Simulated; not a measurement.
In the unnamed program at the LDA level (PAW), CsCl in the CsCl type structure (Pm-3m) relaxes to a = 3.969 Å. Cs has 8 nearest neighbours from 3.44 Å (cubic); Cl has 8 nearest neighbours from 3.44 Å (cubic). Its formation energy from the elements is -2.03 eV/atom, with no fitted shifts.

It is gapped at this level: 4.99 eV (direct). The valence maximum lies at Γ and the conduction minimum at Γ.

An equation-of-state fit gives a bulk modulus of 24.8 GPa.

Measured, for comparison: B₀ (GPa) 18.2 [room temperature; as given in arXiv:1605.08080] against 24.8; ΔH_f (eV/atom) -2.29 [room temperature; 298 K; as given in McBride, Gordon, Reno, NASA TM-4513 (1993)] against -2.03. The calculation is for a static lattice.

Symmetry was held in the LDA relaxation. The references are the lowest solids computed at this level, not always the standard phases (solids in place of the gases). Spin–orbit coupling is left out wherever it is not named.

Potentials: the earlier of the program's two PAW sets. The files were generated under PBE; for other functionals the program regenerates the frozen cores, and for LDA and PBEsol the local potential too.
